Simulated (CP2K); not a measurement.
# CS (SMILES [C-]#[S+]): AM1

Aim: the vertical electron affinity of CS at AM1, from 2 runs. 

Program for the calculation: CP2K 2026.2.

3 further runs of the same task are left out: 2 that didn't finish, 1 set aside as unsound or not needed.

**What was measured.**

NIST CCCBDB quotes, for the gas: dipole moment 1.98 D.

The results are compared with them further down.

## (1) The structure to begin with

CS has 2 atoms, charge 0, and is taken as a singlet. As SMILES, `[C-]#[S+]`. The bond length is the measured one.

Bond lengths: C1–S2 1.535 Å.

## (2) A single-point energy at AM1

Contents of mol.inp:

```
&GLOBAL
   PROJECT mol
   RUN_TYPE ENERGY
   PRINT_LEVEL MEDIUM
&END GLOBAL

&FORCE_EVAL
   METHOD Quickstep
   &DFT
      CHARGE 0
      MULTIPLICITY 1
      &QS
         METHOD AM1
         EPS_DEFAULT 1.0E-10
         &SE
            &COULOMB
               CUTOFF [angstrom] 50
               RC_RANGE [angstrom] 0
            &END COULOMB
            &EXCHANGE
               CUTOFF [angstrom] 50
               RC_RANGE [angstrom] 0
            &END EXCHANGE
         &END SE
      &END QS
      &POISSON
         PERIODIC NONE
         POISSON_SOLVER ANALYTIC
      &END POISSON
      &SCF
         SCF_GUESS ATOMIC
         EPS_SCF 1.0E-07
         MAX_SCF 50
         &OT ON
            MINIMIZER DIIS
            PRECONDITIONER FULL_ALL
         &END OT
         &OUTER_SCF
            EPS_SCF 1.0E-07
            MAX_SCF 8
         &END OUTER_SCF
      &END SCF
      # extra output
      &PRINT
         &MOMENTS
            PERIODIC F
            REFERENCE COM
            MAX_MOMENT 1
         &END MOMENTS
         &MO_CUBES
            NLUMO 5
            NHOMO -1
            WRITE_CUBE F
         &END MO_CUBES
         &HIRSHFELD OFF
         &END HIRSHFELD
      &END PRINT
   &END DFT
   # atoms, cell and kinds
   &SUBSYS
      &CELL
         ABC [angstrom] 16 16 17.5
         PERIODIC NONE
      &END CELL
      &COORD
         SCALED T
         C    0.50000000   0.50000000   0.45614454
         S    0.50000000   0.50000000   0.54385546
      &END COORD
   &END SUBSYS
&END FORCE_EVAL
```

Started as:

```sh
$ OMP_NUM_THREADS=1 cp2k.psmp mol.inp > mol.out
```

What it wrote:

```text
CP2K| version string:                                       CP2K version 2026.2
[...]
 GLOBAL| Method name                                                        CP2K
[...]
 GLOBAL| Run type                                                         ENERGY
[...]
                             - Atoms:                                          2
[...]
                             - Spherical basis functions:                      8
[...]
 Number of electrons:                                                         10
[...]
     1 OT DIIS     0.15E+00    0.0     0.29632813       -10.8801953183 -1.09E+01
[...]
    22 OT DIIS     0.15E+00    0.0     0.00000008       -11.7068591459 -1.67E-13
  *** SCF run converged in    22 steps ***
  Core-core repulsion energy [eV]:                            184.30961563944092
  Core Hamiltonian energy [eV]:                              -505.41185947556897
  Two-electron integral energy [eV]:                            5.08481172667060
  Electronic energy [eV]:                                    -502.86945361223366
  Total energy [eV]:                                         -318.55983797279276
  Atomic reference energy [eV]:                               322.83785447970143
  Heat of formation [kcal/mol]:                                98.65341209951184
[...]
 SE_DIPOLE| Moment [Debye]         -0.00000005       0.00000002      -1.03383281
 SE_DIPOLE| Derivative [a.u.]       0.00000000       0.00000000       0.00000000
 *** WARNING in qs_scf_post_se.F:140 :: Printing of MO cube files not ***
 *** implemented for Semi-Empirical method.                           ***
 ENERGY| Total FORCE_EVAL ( QS ) energy [hartree]            -11.706859145865863
[...]
```

It took 0.96 s on 1 thread of Intel Xeon 6975P-C (Granite Rapids), shared host; peak memory 0.18 GiB.

## (3) The doublet anion, same level

Contents of mol.inp:

```
&GLOBAL
  PROJECT mol
  RUN_TYPE ENERGY
  PRINT_LEVEL MEDIUM
&END GLOBAL

&FORCE_EVAL
  METHOD Quickstep
  &DFT
    CHARGE -1
    MULTIPLICITY 2
    UKS T
    &QS
      METHOD AM1
      EPS_DEFAULT 1.0E-10
      &SE
        &COULOMB
          CUTOFF [angstrom] 50
          RC_RANGE [angstrom] 0
        &END COULOMB
        &EXCHANGE
          CUTOFF [angstrom] 50
          RC_RANGE [angstrom] 0
        &END EXCHANGE
      &END SE
    &END QS
    &POISSON
      PERIODIC NONE
      POISSON_SOLVER ANALYTIC
    &END POISSON
    &SCF
      SCF_GUESS ATOMIC
      EPS_SCF 1.0E-07
      MAX_SCF 100
      &DIAGONALIZATION
        ALGORITHM STANDARD
      &END DIAGONALIZATION
      &MIXING
        METHOD DIRECT_P_MIXING
        ALPHA 0.4
      &END MIXING
    &END SCF
    &PRINT
      &MOMENTS
        PERIODIC F
        REFERENCE COM
        MAX_MOMENT 1
      &END MOMENTS
      &MO ON
        ENERGIES T
        OCCUPATION_NUMBERS T
        NDIGITS 6
        &EACH
          QS_SCF 0
        &END EACH
        ADD_LAST NUMERIC
      &END MO
      &HIRSHFELD OFF
      &END HIRSHFELD
    &END PRINT
  &END DFT
  &SUBSYS
    &CELL
      ABC 16 16 17.5
      PERIODIC NONE
    &END CELL
    &COORD
      SCALED T
      C    0.50000000   0.50000000   0.45614454
      S    0.50000000   0.50000000   0.54385546
    &END COORD
  &END SUBSYS
&END FORCE_EVAL
```

Started as:

```sh
$ OMP_NUM_THREADS=1 cp2k.psmp -i mol.inp > mol.out 2>&1
```

What it wrote:

```text
CP2K| version string:                                       CP2K version 2026.2
[...]
 GLOBAL| Method name                                                        CP2K
[...]
 GLOBAL| Run type                                                         ENERGY
[...]
                             - Atoms:                                          2
[...]
                             - Spherical basis functions:                      8
[...]
 Number of electrons:                                                          6
[...]
     1 P_Mix/Diag. 0.40E+00    0.0     0.43750000       -10.3820537930 -1.04E+01
[...]
    27 DIIS/Diag.  0.69E-07    0.0     0.00000007       -11.7441151751 -4.62E-14
  *** SCF run converged in    27 steps ***
  Core-core repulsion energy [eV]:                            184.30961563944092
  Core Hamiltonian energy [eV]:                              -547.73765101262711
  Two-electron integral energy [eV]:                           87.70881857363167
  Electronic energy [eV]:                                    -503.88324172581133
  Total energy [eV]:                                         -319.57362608637044
  Atomic reference energy [eV]:                               322.83785447970143
  Heat of formation [kcal/mol]:                                75.27490096266862
[...]
 SE_DIPOLE| Moment [Debye]         -0.00000000      -0.00000000      -2.15518217
 SE_DIPOLE| Derivative [a.u.]       0.00000000       0.00000000       0.00000000
 ENERGY| Total FORCE_EVAL ( QS ) energy [hartree]            -11.744115175141030
[...]
```

It took 0.9 s on 1 thread of Intel Xeon 6975P-C (Granite Rapids), shared host; peak memory 0.18 GiB.

## (4) Results

Level: AM1.

| quantity | value |
| --- | --- |
| singlet CS: total energy | -11.70686 Eh |
| singlet CS: dipole moment | 1.03 D |
| singlet CS: heat of formation | 98.7 kcal/mol |
| doublet anion: total energy | -11.74412 Eh |
| doublet anion: HOMO energy (highest over α and β) | -1.25 eV |
| doublet anion: heat of formation | 75.3 kcal/mol |
| vertical electron affinity (to the doublet anion) | 1.014 eV |

**Reading.** At fixed nuclei the extra electron is bound by 1.01 eV (23 kcal/mol). A minimal valence basis can't be trusted even for the sign of an electron affinity. The measured dipole moment is 1.98 D (NIST CCCBDB); the computed value is 0.95 D (48 %) too low.
